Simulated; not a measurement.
Results of Hartree–Fock (plane waves, PAW) for fcc Sr.

Numerical settings: plane-wave cutoff 460 eV, 10×10×10 k mesh, Fermi–Dirac smearing 0.05 eV, scalar-relativistic PAW data made under PBE.

Pressure at four volumes; x = ln(V/68.632 Å³). One pressure is withheld.

```json
[
 {"V (Å³/atom)": "65.200", "x": "-0.0513", "P (GPa)": "0.562"},
 {"V (Å³/atom)": "68.632", "x": "0.0000", "P (GPa)": "0.022"},
 {"V (Å³/atom)": "70.348", "x": "0.0247", "P (GPa)": "-0.203"},
 {"V (Å³/atom)": "72.064", "x": "0.0488", "P (GPa)": "?"}
]
```

Task: Pass a parabola P(x) through the three rows shown, estimate the bulk modulus and its pressure derivative near zero pressure, and predict the withheld pressure.

Result: Slopes between the rows: (0.022 − (0.562))/(0.0000 − (-0.0513)) = -10.53 and (-0.203 − (0.022))/(0.0247 − (0.0000)) = -9.11 GPa. Their difference over the span 0.0760 is c = 1.42/0.0760 = 18.7 GPa, so P(x) = 0.562 + (-10.53)(x − (-0.0513)) + 18.7 (x − (-0.0513))(x − (0.0000)). At the middle row B = −dP/dx = −[-10.53 + 18.7 × 0.0513] = 9.6 GPa, and B′ = dB/dP = 2c/B = 3.9. At x = 0.0488 the parabola gives -0.401 GPa; the run gives -0.401 GPa. The Birch–Murnaghan fit to the energies at all volumes has B0 = 9.46 GPa and B′ = 3.9.

Measured, for comparison: bulk modulus 12.5 GPa (corrected for temperature and zero-point phonon effects, our sources range from 12.0 to 12.5; as tabulated in Levämäki et al. (2014), arXiv:1402.3671). Computed (rounded) less measured: bulk modulus -24 % (-21 % to -24 % over the range).

Note: the cell's volume is over a tenth larger than the published one. Hartree–Fock leaves out electron correlation, which helps to bind this metal.

The program is an electronic-structure code.
